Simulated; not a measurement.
Zinc-blende ZnTe was calculated with r²SCAN+SOC (PAW).

Settings: plane-wave cutoff 560 eV, 10×10×10 k mesh, Fermi–Dirac smearing 0.01 eV, PAW data made under PBE.

The direct gap at Γ against volume; x = 100 ln(V/28.583 Å³). One gap is withheld.

| V (Å³/atom) | x | gap (eV) |
|---|---|---|
| 26.868 | -6.19 | 1.833 |
| 27.440 | -4.08 | 1.723 |
| 28.012 | -2.02 | 1.618 |
| 28.583 | 0.00 | 1.517 |
| 29.155 | 1.98 | 1.419 |
| 29.727 | 3.92 | 1.325 |
| 30.298 | 5.83 | ? |

Q: Fit a straight line to the rows shown, give the volume deformation potential and predict the withheld gap.

A: Means of the 6 rows: x̄ = -1.065, ȳ = 1.5725 eV. Σ(x − x̄)(y − ȳ) = -3.5926 and Σ(x − x̄)² = 71.524, so the slope is -0.0502 eV per unit of x, and dE_g/d ln V = -5.0 eV. At x = 5.83: 1.5725 + (-0.0502) × (5.83 − (-1.065)) = 1.226 eV. The run gives 1.235 eV, 0.009 eV above the line, as the curve bends the same way over all rows.

Measured, for comparison: band gap 2.43 eV (zero-point renormalisation of 40 meV (experimental, the table's column) added back here, direct; inputs from Miglio et al. (2020), arXiv:2011.12765). Computed (rounded) less measured: band gap -0.91 eV.
